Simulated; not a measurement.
## Data sheet: Cr (DFT)

Cr:
```
Cr
1.0
    2.86571     0.00000     0.00000
    0.00000     2.86571     0.00000
    0.00000     0.00000     2.86571
Cr
2
Direct
  0.00000   0.00000   0.00000
  0.50000   0.50000   0.50000
```
The run is spin-polarised; directions of the spins, atom by atom: ↑ ↓.

Space group Im-3m (No. 229), bcc (W type); conventional cell a = b = c = 2.8657 Å, α = β = γ = 90.00°.

Method: plane-wave PAW PBE. The cell and atoms are relaxed at this level. Other levels are named where they apply.

### Cell and energy

```json
{
 "volume_per_atom": "11.77 Å³",
 "density": "7.34 g/cm³"
}
```

### Electronic structure

```json
{
  "electronic_character": "metallic (no gap)",
  "Density of states at the Fermi level": "0.31 states/eV per atom (mean over ±0.08 eV)"
}
```

### Magnetism

```json
{
  "magnetic_order": "antiferromagnetic",
  "net_moment": "0.00 μB per atom"
}
```

### Mechanics

```json
{
  "Bulk modulus (Birch–Murnaghan fit)": "181 GPa",
  "Pressure derivative B′": "6.3",
  "mechanical_stability": "stable (all eigenvalues of C positive)",
  "hill_bulk_and_shear_moduli": "179 and 124 GPa",
  "Young's modulus": "303 GPa",
  "Poisson's ratio": "0.22",
  "debye_temperature_from_the_elastic_constants": "596 K"
}
```

Measured values beside these (the calculation is for a static lattice, so differences also hold thermal and zero-point effects unless the basis says static lattice):

```tsv
quantity	measured	PBE	basis and source
a (Å)	2.877	2.866	static lattice; 0 K; corrected for temperature and zero-point phonon effects; as given in H. Levämäki, M. P. J. Punkkinen, K. Kokko et al., Physical Review B (2014), arXiv:1402.3671
B₀ (GPa)	194	181	static lattice; 0 K; corrected for temperature and zero-point phonon effects; sources disagree; as given in H. Levämäki, M. P. J. Punkkinen, K. Kokko et al., Physical Review B (2014), arXiv:1402.3671
```

The PBE relaxation kept the symmetry of its start, as lowered by the spin order. Spin order of the final state: antiferromagnetic, chosen from 3 collinear starts compared on coarse meshes (ties went to the first, and starts can fall back to one state), not a proven ground state. Textbook magnetic order: a spin-density-wave antiferromagnet. As this level gives no gap, shear constants depend on the k-mesh and smearing (Fermi–Dirac, 0.1 eV here). Point labels and valley counts follow the cell and symmetry of the run, lower than the named group.

Potentials: the later of the program's two PAW sets.
